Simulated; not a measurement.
**Data sheet: Mg2Si (DFT)**

Mg2Si (fluorite or antifluorite type, space group No. 225), a = 6.260 Å, b = 6.260 Å, c = 6.260 Å, α = 90.00°, β = 90.00°, γ = 90.00°; the cell used has 3 atoms.

Space group Fm-3m (No. 225), fluorite or antifluorite type; conventional cell a = b = c = 6.2601 Å, α = β = γ = 90.00°.

Method: LDA (plane waves, PAW). The cell and atoms are relaxed at this level. Other levels are named where they apply.

Cell and energy:

```yaml
volume_per_atom: 20.44 Å³
density: 2.08 g/cm³
Formation energy from the elements (no fitted shifts): -0.17 eV/atom
```

Electronic structure:

```yaml
band_gap: 0.11 eV (indirect)
valence_band_maximum: at Γ
conduction_band_minimum: at X (3 equivalent valleys)
smallest_direct_gap_on_the_standard_path: 1.99 eV
electron_effective_mass: 0.19, 0.19, 0.58 mₑ (principal values)
Weight of the conduction-edge state by species (Voronoi cells): Mg 75 %, Si 25 %
Hole effective mass, band 1 of 3 at the edge: 0.34 along [100], 9.3 along [110], 0.95 along [111] (mₑ)
Hole effective mass, band 2 of 3 at the edge: 0.34 along [100], 0.34 along [110], 0.95 along [111] (mₑ)
Hole effective mass, band 3 of 3 at the edge: 0.15 along [100], 0.11 along [110], 0.096 along [111] (mₑ)
Weight of the valence-edge state by species (Voronoi cells): Si 69 %, Mg 31 %
```

Mechanics:

```yaml
Bulk modulus (Birch–Murnaghan fit): 59.0 GPa
Pressure derivative B′: 4.0
Elastic constants (relaxed ions, GPa): C11 = 124, C12 = 26.6, C44 = 49.0
mechanical_stability: stable (all eigenvalues of C positive)
hill_bulk_and_shear_moduli: 59.1 and 48.9 GPa
Young's modulus: 115 GPa
Poisson's ratio: 0.18
debye_temperature_from_the_elastic_constants: 582 K
```

Phonons:

```yaml
Highest zone-centre frequency (without LO–TO term): 287 cm⁻¹
zone_centre_stability: no imaginary mode at Γ
dynamical_stability_on_the_path: stable (no imaginary branch)
zero_point_energy: 42.2 meV/atom
Vibrational entropy at 300 K: 25.6 J/(K·mol of atoms)
```

Measured values beside these (the calculation is for a static lattice, so differences also hold thermal and zero-point effects unless the basis says static lattice):

| quantity | measured | LDA | basis and source |
|---|---|---|---|
| gap (eV) | 0.77 | 0.11 | indirect, Γ–X; temperature not stated; as given in Byungki Ryu, Sungjin Park, Eun-Ae Choi et al., Journal of the Korean Physical Society (2019), arXiv:1905.06140 |
| B₀ (GPa) | 55.0 | 59.0 | temperature not stated; sources disagree; as given in M. Råsander, M. A. Moram, The Journal of Chemical Physics (2015), arXiv:1505.02379 |
| C11 (GPa) | 121 | 124 | temperature not stated; as given in M. Råsander, M. A. Moram, The Journal of Chemical Physics (2015), arXiv:1505.02379 |
| C12 (GPa) | 22.0 | 26.6 | temperature not stated; as given in M. Råsander, M. A. Moram, The Journal of Chemical Physics (2015), arXiv:1505.02379 |
| C44 (GPa) | 46.0 | 49.0 | temperature not stated; as given in M. Råsander, M. A. Moram, The Journal of Chemical Physics (2015), arXiv:1505.02379 |
| ΔH_f (eV/atom) | -0.27 | -0.17 | room temperature; 298 K; as given in Amanda Wang, Ryan Kingsbury, Matthew McDermott et al., Scientific Reports (2021), doi:10.1038/s41598-021-94550-5 |

Symmetry was held in the LDA relaxation. The references are the lowest solids computed at this level, not always the standard phases.

Potentials: the later of the program's two PAW sets.
